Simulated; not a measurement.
### Question
BeTe (zinc blende, F-43m) is relaxed with PBE in a plane-wave PAW code. What lattice parameters of the conventional cell result?

### Answer
a = 5.664 Å.

### Question
Is it a metal or does it have a gap at this level?

### Answer
A gap of 2.03 eV, indirect.

Measured, for comparison: gap (eV) 2.80 [temperature not stated; as given in arXiv:1807.05623] against 2.03; a (Å) 5.626 [temperature not stated; as given in Fabio Bernardini, Maria Peressi, Vincenzo Fiorentini, Physical review. B, Condensed matter (2000), arXiv:cond-mat/0007180] against 5.664. The calculation is for a static lattice.

The PBE relaxation kept the symmetry of its start. Scalar-relativistic: spin–orbit coupling is off unless named, which matters more the heavier the elements.

Potentials: the earlier of the program's two PAW sets.
